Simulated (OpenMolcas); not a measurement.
# CH3F (fluoromethane) at HF/def2-TZVPP

Wanted: energy and forces of CH3F (fluoromethane). 

The results are computed with OpenMolcas 26.06.

**What was measured.**

From NIST CCCBDB, for the gas: dipole moment 1.85 D.

How close the calculation comes is told below.

## 1. The molecule

CH3F has 5 atoms, charge 0, and is taken as a singlet. As SMILES, `CF`. Geometry: relaxed at PBE0-D4/def2-TZVP.

Bond lengths: C1–F2 1.376 Å, C1–H3 1.092 Å, C1–H4 1.092 Å, C1–H5 1.092 Å. Angles: F2–C1–H3 109.1°, F2–C1–H4 109.1°, F2–C1–H5 109.1°, H3–C1–H4 109.9°, H3–C1–H5 109.9°, H4–C1–H5 109.9°.

## 2. Energy and forces at HF/def2-TZVPP

struct.xyz reads:

```xyz
5

C     -0.050700     0.032900     0.007800
F      1.094100    -0.710500    -0.168600
H     -0.918700    -0.626900    -0.058000
H     -0.104800     0.796000    -0.772000
H     -0.019800     0.508500     0.990700
```

test.inp reads:

```
* CH3F Hartree-Fock

&GATEWAY
 BasLib = $CurrDir
 Coord = struct.xyz
 Basis = def2-TZVPP
 Group = NoSym

&SEWARD

&SCF
 Thresholds = 1e-10 1e-07 1e-07 1e-05
 PrOrbitals = 1 2

&ALASKA
```

The basis set def2-TZVPP is read from a file made from the Basis Set Exchange's data (not shown).

The run is started by

```console
$ export MOLCAS_MEM=1860
$ pymolcas test.inp > test.log
```

The log of the run:

```text
--- Start Module: gateway ---
[...]
--- Stop Module: gateway /rc=_RC_ALL_IS_WELL_ ---
[...]
      Basis functions          104
[...]
--- Start Module: scf ---
[...]
       Convergence after  11 Iterations
[...]
::    Total SCF energy                               -139.1022179626
[...]
      Total spin, S                                     0.0000000000
[...]
      Total electronic charge=   18.000000
      Total            charge=   -0.000000
[...]
      Dipole Moment (debye):
      Origin of the operator (angstrom)=    0.5622   -0.3651   -0.0866
                   X= -1.6798E+00               Y=  1.0907E+00               Z=  2.5883E-01           Total=  2.0195E+00
      Quadrupole Moment (debye*angstrom):
[...]
--- Stop Module: scf /rc=_RC_ALL_IS_WELL_ ---
[...]
--- Start Module: alaska ---
[...]
 *              Molecular gradients               *
 **************************************************
  Irreducible representation: a
 ------------------------------------------------------------------------------------------
                              X                       Y                       Z
 ------------------------------------------------------------------------------------------
  C1               -1.80807341188949E-03    1.09913667340011E-03    2.88404145315724E-04
  F2                1.16818093050206E-02   -7.58599606958565E-03   -1.79603903218473E-03
  H3               -7.44978254723483E-03   -4.07372749228796E-03   -3.09694571025726E-04
  H4               -1.52829537959631E-03    6.34192312805526E-03   -5.55299909208484E-03
  H5               -8.95657966292540E-04    4.21866376045954E-03    7.37032854997288E-03
 ------------------------------------------------------------------------------------------
--- Stop Module: alaska /rc=_RC_ALL_IS_WELL_ ---
[...]
```

Wall time 12 s (1 thread of Arm Neoverse V1, shared host); peak memory 0.59 GiB.

## 3. Results

At HF/def2-TZVPP:

| quantity | value |
| --- | --- |
| total energy | -139.10222 Eh |
| dipole moment | 2.02 D |
| HOMO energy | -14.38 eV |
| LUMO energy | 4.19 eV |
| HOMO–LUMO gap | 18.57 eV |
| largest force on an atom | 0.722 eV/Å |

What this shows: Mulliken charges run from -0.31 on F2 to +0.11 on C1. The largest force is 0.72 eV/Å: the shape isn't a stationary point for this species at this level. Experiment gives 1.85 D for the dipole moment (NIST CCCBDB), so the computed value is 0.17 D (9 %) too high.
